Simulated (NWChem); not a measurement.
**MP2/def2-TZVPP run of Cl2 (chlorine)**

What is the vertical ionisation energy of Cl2 (chlorine) at MP2/def2-TZVPP? 

The calculation is run with NWChem 7.3.0.

**Measured values to compare with.**

From NIST CCCBDB, for the gas: vertical ionisation energy 11.49 eV.

How close the calculation comes is told below.

### Step 1. The structure to begin with

Cl2: 2 atoms, total charge 0, spin state singlet. SMILES: `ClCl`. The shape is that of a PBE0-D4/def2-TZVP optimisation.

Bond lengths: Cl1–Cl2 1.982 Å.

### Step 2. The energy at MP2/def2-TZVPP

Contents of nw.nw:

```
echo
start nw
memory 2200 mb

geometry noautosym nocenter noautoz
 Cl     0.845690    -0.281600     0.433600
 Cl    -0.845690     0.281600    -0.433600
end

basis spherical bse
 * library def2-TZVPP
end

scf
 thresh 1e-08
 maxiter 80
 noprint "final vectors analysis"
end

mp2
 freeze core 10
 tight
end

task mp2
```

Run with:

```sh
$ nwchem nw.nw > nw.out
```

Log:

```text
[...]
  functions       =    84
[...]
  wavefunction    = RHF
[...]
         Total SCF energy =   -918.983039558044
      One-electron energy =  -1423.489352843326
      Two-electron energy =    427.362175121004
 Nuclear repulsion energy =     77.144138164278
        Time for solution =      5.1s
[...]
          Total MP2 energy          -919.362432407384
[...]
```

Wall time 7.2 s (1 thread of Intel Xeon 6975P-C (Granite Rapids), shared host); peak memory 0.15 GiB.

### Step 3. The doublet cation

Contents of test.nw:

```
start test
title "Cl2"
memory stack 880 mb heap 220 mb global 1100 mb
charge 1

geometry noautosym nocenter noautoz
 Cl       0.845690      -0.281600       0.433600
 Cl      -0.845690       0.281600      -0.433600
end

basis spherical bse
 Cl library def2-TZVPP
end

scf
 doublet
 uhf
 thresh 1e-08
 maxiter 80
 noprint "final vectors analysis"
end

mp2
 freeze core 10
 tight
end

task mp2 energy
```

Run with:

```sh
$ nwchem test.nw > test.out
```

Log:

```text
[...]
  functions       =    84
[...]
  wavefunction    = UHF
[...]
         Total SCF energy =   -918.576613686689
      One electron energy =  -1412.085221953488
      Two electron energy =    416.364470102521
 Nuclear repulsion energy =     77.144138164278
                       Sz =      0.5000
                 Sz(Sz+1) =      0.7500
                      S^2 =      0.7747
[...]
          Total MP2 energy          -918.941719542889
[...]
```

It took 9.3 s on 1 thread of Intel Xeon 6975P-C (Granite Rapids), shared host; peak memory 0.16 GiB.

### Step 4. Outcome

At MP2/def2-TZVPP, 10 core orbitals frozen:

```
                                                    quantity          value
                                   singlet Cl2: total energy  -919.36243 Eh
   singlet Cl2: correlation energy (10 core orbitals frozen)     -379.4 mEh
                                doublet cation: total energy  -918.94172 Eh
doublet cation: correlation energy (10 core orbitals frozen)     -365.1 mEh
           doublet cation: ⟨S²⟩ of the reference determinant          0.775
          vertical ionisation energy (to the doublet cation)      11.448 eV
```

The vertical ionisation energy comes to 11.45 eV (264 kcal/mol). The measured vertical value is 11.49 eV (NIST CCCBDB): this level is 0.04 eV (0.4 %) too low.
